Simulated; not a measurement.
A calculation on tetradymite Bi2Se3 returned lattice constant a 4.144 Å, lattice parameter c 28.464 Å, equilibrium volume per atom 28.22 Å³/atom.

For reference: lattice constant a 4.143 Å (measured, temperature not stated, not corrected to a static lattice; as tabulated in Luo et al. (2012), arXiv:1308.1523); lattice parameter c 28.636 Å (measured, temperature not stated, no zero-point or thermal correction; as tabulated in Luo et al. (2012), arXiv:1308.1523).

**Question.** Which level of theory produced these numbers?
A. PBE-D3(BJ)
B. PBE0-D4
C. r²SCAN-D4
D. LDA

**Answer.** A, PBE-D3(BJ)

The others give: PBE0-D4 4.103 Å, 28.618 Å, 27.81 Å³/atom; LDA 4.104 Å, 27.918 Å, 27.15 Å³/atom; r²SCAN-D4 4.149 Å, 29.497 Å, 29.31 Å³/atom.

Unless a cell is named, each level is at its own relaxed cell (LDA 27.15, PBE-D3(BJ) 28.22, PBE0-D4 27.81, r²SCAN-D4 29.31 Å³/atom).

Caveats: LDA has no dispersion term, though it tends to give short spacings of layers, chains or molecules. The program's density-functional and Hartree–Fock values are scalar-relativistic unless marked +SOC, with PAW data made under PBE.
